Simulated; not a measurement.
Lattice thermal conductivity (direction average) of NaI (rock salt, Fm-3m) from a three-phonon Boltzmann calculation with natural isotopes, PBEsol; third-order constants from a 54-atom supercell out to 6.8 Å, harmonic mesh 6×6×6, k mesh 6×6×6, scattering mesh 13×13×13. Spin-orbit coupling is not included.

| T (K) | κ (W/m/K) |
|---|---|
| 200 | 3.66 |
| 250 | 2.91 |
| 300 | 2.42 |
| 400 | 1.83 |
| 500 | 1.47 |
| 600 | ? |

Q: Fit a power law y = A x^b to κ (y) against T (x) over the rows shown, predict the withheld row, and say how far to trust it.

A: With u = ln x and v = ln y, the means are 5.746 and 0.8478, Σ(u−ū)(v−v̄) = -0.5288 and Σ(u−ū)² = 0.5325, so the slope is -0.993 and the intercept 6.554. The largest residual of the fit is 0.019. At x = 600 it predicts 1.22; the computed value is 1.24, so the extrapolation misses by -0.02 (-1.4 %). The form of the fit is imposed, not derived, and one withheld row is a single test of it.

Computed at 300 K against measurement: lattice thermal conductivity 2.4 computed, 1.8 measured W/(m K) (+35 %; Cormac Toher, Corey Oses, Jose J. Plata et al., Physical Review Materials (2017), arXiv:1611.05714).  

Supercell, cutoff and meshes were set by a common rule and not converged for this crystal in particular.

Whether this phase is the stable one at each condition was not tested.
